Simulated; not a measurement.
**Rock-salt ScN, band gap**

Reference value: 0.9 ± 0.1 eV (measured, temperature not stated, not corrected to a static lattice, indirect Γ-X, our sources range from 0.90 to 1.30; as tabulated in Qteish et al. (2006), arXiv:cond-mat/0611435).

```tsv
level (code)	value (eV)	cell (Å³/atom)	difference (eV)
LDA	0.00	11.40	-0.90
BLYP	0.09 (indirect)	11.40	-0.81
PBE	0.00	11.40	-0.90
rVV10	0.03 (indirect)	11.62	-0.87
r²SCAN	0.33 (indirect)	11.40	-0.57
HSE06	0.92 (indirect)	11.40	+0.02
Hartree–Fock	7.97 (indirect)	11.40	+7.07
```

The levels aren't ranked against this reference (sources at odds).

Density-functional gaps are differences of (generalised) Kohn–Sham levels of a static lattice; semilocal ones lie below quasiparticle gaps as a rule. Measured gaps hold zero-point and thermal shifts unless a correction is named. A gap of zero means that the bands touch or overlap; how far they overlap is not shown.  Values are at the measured cell; rVV10 at the level's own relaxed cell. Cutoffs and k meshes differ between the levels. The program's density-functional and Hartree–Fock values are scalar-relativistic unless marked +SOC, with PAW data made under PBE.

Differences are worked out from the printed values.

The program is a first-principles code.
